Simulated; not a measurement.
**BNH₄ (triplet): correlated methods under varied settings at distance B1–H4 along a hydrogen transfer = 1.272 Å**

What do other methods and options give for BNH₄ (triplet) at this geometry, and how long do they take?

Method: the settings change from run to run; program: unnamed code, Gaussian basis.

8 further runs of the same task are left out: 1 for a mislabelled method, 7 that didn't finish.

## (1) What is computed

The geometry derives from fragments relaxed apart (PBE0/def2-TZVP) and kept rigid, so it is no stationary point. A hydrogen atom is moved between rigid fragments.

6 atoms, charge 0, spin multiplicity 3.

Atoms are counted from 1 here; the program's logs count them from 0.

Bond lengths: B1–H2 1.193 Å, B1–H3 1.193 Å, B1–H4 1.272 Å, H4–N5 1.236 Å, N5–H6 1.040 Å. Angles: H2–B1–H3 120.0°, H2–B1–H4 120.0°, H3–B1–H4 120.0°, B1–H4–N5 180.0°, H4–N5–H6 105.0°.

Geometry (Å):

```tsv
atom	x (Å)	y (Å)	z (Å)
B1	-1.3174	0.0351	0.0000
H2	-1.9142	1.0687	0.0000
H3	-1.9142	-0.9985	0.0000
H4	-0.0454	0.0351	0.0000
N5	1.1906	0.0351	0.0000
H6	1.4597	-0.9691	0.0000
```

## (2) MRCISD+Q(10,6)/STO-3G

File in.yaml:

```yaml
crystal:
  periodic: [false, false, false]
  atoms:
    - {symbol: B, position_ang: [-1.317428, 0.035086, 0.000000]}
    - {symbol: H, position_ang: [-1.914161, 1.068657, 0.000000]}
    - {symbol: H, position_ang: [-1.914162, -0.998486, 0.000000]}
    - {symbol: H, position_ang: [-0.045428, 0.035086, 0.000000]}
    - {symbol: N, position_ang: [1.190572, 0.035086, 0.000000]}
    - {symbol: H, position_ang: [1.459654, -0.969141, 0.000000]}
basis:
  gaussian: {orbitals: STO-3G}
magnetization: {spin_polarized: false, initial_magnetization: 2}
correlation: {method: fic_mrcisd_q, electrons: valence, active_space: {window: {electrons: 10, orbitals: 6}, states: [{multiplicity: 3, weights: [0.5, 1, 1]}]}}
```

Command:

```bash
$ dft run in.yaml --threads 1 --pin off --events-out ev --progress --plain --max-ram 2393MiB
```

Standard output, shortened:

```text
Functional definition: HF
  name "HF"
  cite "Fock, Z. Phys. 61, 126 (1930) doi:10.1007/BF01340294"
  parent pbe
[...]
219 factors; integrals over basis functions are off by at most 4.5e-8 eV
[...]
mean field -2183.57151378 eV, -80.2447730535 hartree, gradient 2.2e-6 eV, S^2 2.000000; 0 other end points of the search recorded, 0 dependent functions left out
reference -2183.57151378 eV, -80.2447730535 hartree; 9, 7 occupied and 5, 7 virtual orbitals, 219 factors
state -2183.53805644 eV, -80.2435435188 hartree
state -2179.61252265 eV, -80.0992828128 hartree
state -2178.46461020 eV, -80.0570978084 hartree
contracted CI cycle   1: correlation 0.00000000 eV, 0.0000000000 hartree, residual 1.07e1 eV
contracted CI cycle   2: correlation -2.34601703 eV, -0.0862145357 hartree, residual 2.40e0 eV
contracted CI cycle   3: correlation -2.47050544 eV, -0.0907894004 hartree, residual 4.74e-1 eV
contracted CI cycle   4: correlation -2.47568284 eV, -0.0909796664 hartree, residual 9.81e-2 eV
contracted CI cycle   5: correlation -2.47590083 eV, -0.0909876773 hartree, residual 2.56e-2 eV
contracted CI cycle   6: correlation -2.47591598 eV, -0.0909882339 hartree, residual 7.35e-3 eV
contracted CI cycle   7: correlation -2.47591734 eV, -0.0909882840 hartree, residual 2.64e-3 eV
contracted CI cycle   8: correlation -2.47591750 eV, -0.0909882900 hartree, residual 9.33e-4 eV
state -2183.53805644 eV, -80.2435435188 hartree; corrected -2186.15744568 eV, -80.3398042982 hartree
[...]
contracted CI cycle   8: correlation -2.35817106 eV, -0.0866611879 hartree, residual 1.45e-2 eV
contracted CI cycle   9: correlation -2.35818540 eV, -0.0866617151 hartree, residual 1.21e-2 eV
contracted CI cycle  10: correlation -2.35819035 eV, -0.0866618970 hartree, residual 5.20e-3 eV
contracted CI cycle  11: correlation -2.35819111 eV, -0.0866619247 hartree, residual 1.86e-3 eV
contracted CI cycle  12: correlation -2.35819119 eV, -0.0866619280 hartree, residual 7.07e-4 eV
state -2179.61252265 eV, -80.0992828128 hartree; corrected -2182.12052803 eV, -80.1914503107 hartree
contracted CI cycle   1: correlation 0.00000000 eV, 0.0000000000 hartree, residual 1.04e1 eV
contracted CI cycle   2: correlation -2.16794330 eV, -0.0796704469 hartree, residual 2.23e0 eV
contracted CI cycle   3: correlation -2.28017443 eV, -0.0837948647 hartree, residual 4.47e-1 eV
contracted CI cycle   4: correlation -2.28500461 eV, -0.0839723705 hartree, residual 1.09e-1 eV
contracted CI cycle   5: correlation -2.28535701 eV, -0.0839853210 hartree, residual 4.03e-2 eV
contracted CI cycle   6: correlation -2.28540811 eV, -0.0839871991 hartree, residual 1.60e-2 eV
contracted CI cycle   7: correlation -2.28541498 eV, -0.0839874513 hartree, residual 5.68e-3 eV
contracted CI cycle   8: correlation -2.28541585 eV, -0.0839874835 hartree, residual 1.97e-3 eV
contracted CI cycle   9: correlation -2.28541600 eV, -0.0839874889 hartree, residual 1.02e-3 eV
state -2178.46461020 eV, -80.0570978084 hartree; corrected -2180.87601849 eV, -80.1457154285 hartree
WARN: 2 active orbitals are nearly empty or full. The corrections depend on them more than the energy does, and are more stable in an active space without them
Total energy: -2182.43010774 eV, -80.2028271553 hartree
```

Wall time 0.69 s (1 thread of Intel Xeon 6975P-C, shared host).

The report marks this result as in doubt.

## (3) BCCD on UHF/cc-pVDZ

in.yaml: that of step 2 with these lines changed.

```diff
@@ -10,4 +10,5 @@
 basis:
-  gaussian: {orbitals: STO-3G}
-magnetization: {spin_polarized: false, initial_magnetization: 2}
-correlation: {method: fic_mrcisd_q, electrons: valence, active_space: {window: {electrons: 10, orbitals: 6}, states: [{multiplicity: 3, weights: [0.5, 1, 1]}]}}
+  gaussian: {orbitals: cc-pVDZ, fitting: {mean_field: def2-universal-jkfit}}
+magnetization: {spin_polarized: true, initial_magnetization: 2}
+correlation: {method: bccd, electrons: outside_noble_gas}
+accuracy: high
```

Launched as before.

Standard output, shortened:

```text
Functional definition: HF
  name "HF"
  cite "Fock, Z. Phys. 61, 126 (1930) doi:10.1007/BF01340294"
  parent pbe
[...]
224 factors; integrals over basis functions are off by at most 2.6e-1 eV
[...]
mean field -2211.99760755 eV, -81.2894127315 hartree, gradient 1.9e-8 eV, S^2 2.030640; 4 other end points of the search recorded, 0 dependent functions left out
determinant -2211.99760755 eV, -81.2894127315 hartree, with singles and doubles -2219.07930002 eV, -81.5496601299 hartree
determinant -2209.77734655 eV, -81.2078196448 hartree, with singles and doubles -2217.32485743 eV, -81.4851855538 hartree
determinant -2209.04937933 eV, -81.1810673429 hartree, with singles and doubles -2216.24640861 eV, -81.4455532907 hartree
2 core orbitals not correlated: weight in the atoms' cores, before any rotation towards them, 1.000 or more for the frozen orbitals, at most 0.000 for the correlated occupied ones
reference -2211.99760755 eV, -81.2894127315 hartree; 7, 5 occupied and 39, 41 virtual orbitals, 224 factors
second order -5.92717601 eV of doubles, -0.00000000 eV of singles
cycle   1  -7.07319048 eV  change    8.5e-3 eV  update   3.6e-3
[...]
cycle  21  -7.07303259 eV  change  -5.6e-10 eV  update  8.8e-10
Total energy: -2219.07064014 eV, -81.5493418849 hartree
```

Wall time 2 s (1 thread of Intel Xeon 6975P-C, shared host).

From the report: ⟨S²⟩ of the determinant 2.031 (pure triplet: 2.00); correlation -7.0730 eV; largest double amplitude 0.03.

## (4) MP2 on ROHF/cc-pVDZ

in.yaml: that of step 3 with these lines changed.

```diff
@@ -10,5 +10,6 @@
 basis:
-  gaussian: {orbitals: cc-pVDZ, fitting: {mean_field: def2-universal-jkfit}}
-magnetization: {spin_polarized: true, initial_magnetization: 2}
-correlation: {method: bccd, electrons: outside_noble_gas}
+  gaussian: {orbitals: cc-pVDZ}
+magnetization: {spin_polarized: false, initial_magnetization: 2}
+correlation: {method: mp2, electrons: outside_noble_gas}
 accuracy: high
+output: {forces: true}
```

The command is unchanged.

Standard output, shortened:

```text
Functional definition: HF
  name "HF"
  cite "Fock, Z. Phys. 61, 126 (1930) doi:10.1007/BF01340294"
  parent pbe
[...]
1051 factors; integrals over basis functions are off by at most 3.1e-9 eV
[...]
mean field -2211.65396197 eV, -81.2767839895 hartree, gradient 1.3e-8 eV, S^2 2.000000; 3 other end points of the search recorded, 0 dependent functions left out
2 core orbitals not correlated: weight in the atoms' cores, before any rotation towards them, 1.000 or more for the frozen orbitals, at most 0.000 for the correlated occupied ones
reference -2211.65396197 eV, -81.2767839895 hartree; 7, 5 occupied and 39, 41 virtual orbitals, 1051 factors
second order -6.13036373 eV of doubles, -0.19476353 eV of singles
[...]
Total energy: -2217.97908924 eV, -81.5092281292 hartree
Atom 0 at    -1.317428     0.035086     0.000000 Å, force    -2.100563    -0.190881     0.000000 eV/Å
Atom 1 at    -1.914161     1.068657     0.000000 Å, force    -0.001773     0.305345    -0.000000 eV/Å
Atom 2 at    -1.914162    -0.998486     0.000000 Å, force    -0.101690    -0.297235    -0.000000 eV/Å
Atom 3 at    -0.045428     0.035086     0.000000 Å, force     0.310332    -0.042405    -0.000000 eV/Å
Atom 4 at     1.190572     0.035086     0.000000 Å, force     2.231683     0.460320    -0.000000 eV/Å
Atom 5 at     1.459654    -0.969141     0.000000 Å, force    -0.337990    -0.235145     0.000000 eV/Å
Dipole moment:    -0.118852    -0.271654     0.000000 e Å
```

Run time: 1.3 s. Hardware: 1 thread of Intel Xeon 6975P-C, shared host.

## (5) CCSD(T)/cc-pVDZ

in.yaml: that of step 4 with these lines changed.

```diff
@@ -11,5 +11,5 @@
   gaussian: {orbitals: cc-pVDZ}
-magnetization: {spin_polarized: false, initial_magnetization: 2}
-correlation: {method: mp2, electrons: outside_noble_gas}
-accuracy: high
-output: {forces: true}
+magnetization: {spin_polarized: true, initial_magnetization: 2}
+hamiltonian: {xc: {name: PBE0}}
+correlation: {method: ccsd_t, electrons: outside_noble_gas}
+scf: {lower_state_search: off}
```

The command is unchanged.

Standard output, shortened:

```text
Functional definition: PBE0
  name "PBE0"
  cite "Adamo & Barone, J. Chem. Phys. 110, 6158 (1999) doi:10.1063/1.478522"
  cite "Perdew, Burke & Ernzerhof, Phys. Rev. Lett. 77, 3865 (1996) doi:10.1103/PhysRevLett.77.3865"
  parent pbe
[...]
441 factors; integrals over basis functions are off by at most 1.2e-3 eV
[...]
mean field -2222.81077950 eV, -81.6867894715 hartree, gradient 5.8e-6 eV, S^2 2.008699; 0 other end points of the search recorded, 0 dependent functions left out
2 core orbitals not correlated: weight in the atoms' cores, before any rotation towards them, 1.000 or more for the frozen orbitals, at most 0.000 for the correlated occupied ones
reference -2211.69825160 eV, -81.2784116034 hartree; 7, 5 occupied and 39, 41 virtual orbitals, 441 factors
second order -6.25186373 eV of doubles, -0.17597136 eV of singles
cycle   1  -7.07612497 eV  change   -6.5e-1 eV  update   5.7e-2
[...]
cycle  10  -7.34574793 eV  change    4.3e-6 eV  update   9.2e-6
perturbative correction -0.15748134 eV, -0.0057873324 hartree
Total energy: -2219.20148087 eV, -81.5541501930 hartree
Checks for a lower state left out: stability, starts, cluster_reference, orbital_swaps, neighbouring_geometries, increment
```

It took 1.2 s on 1 thread of Intel Xeon 6975P-C, shared host.

From the report: ⟨S²⟩ of the determinant 2.009 (pure triplet: 2.00); correlation -7.5032 eV; T1 0.011; largest double amplitude 0.03. The orbitals are Kohn-Sham ones, so correlation energy and T1 don't compare with those on Hartree-Fock orbitals.

## (6) All runs side by side

Where basis and cores are those of an earlier UCCSDT(Q)/cc-pVDZ run (-2219.2593 eV), and the state is the same kind, the miss against it is given. † marks a result that the program doubts.

```tsv
level	correlated	functions	energy (eV)	from UCCSDT(Q) (meV)	time
MRCISD+Q(10,6)/STO-3G (mean of several states) †	valence	14	-2182.4301		0.69 s
BCCD on UHF/cc-pVDZ	outside noble gas	48	-2219.0706	188.7	2 s
MP2 on ROHF/cc-pVDZ	outside noble gas	48	-2217.9791	1280.2	1.3 s
CCSD(T)/cc-pVDZ (on PBE0 orbitals)	outside noble gas	48	-2219.2015	57.9	1.2 s
```

## (7) Summary of results

| quantity | value |
| --- | --- |
| runs | 4 |
| quickest | MRCISD+Q(10,6)/STO-3G (mean of several states) †, 0.69 s |
| slowest | BCCD on UHF/cc-pVDZ, 2 s |

**Reading.** Total energies in different bases, with other cores or another treatment of relativity can't be set against each other. BCCD on UHF/cc-pVDZ took 3 times as long as MRCISD+Q(10,6)/STO-3G (mean of several states) †; the jobs differ in more than the method. Among the correlated runs with a miss given, it spans +58 to +1280 meV. Cores frozen from Kohn-Sham orbitals shift the total energy.
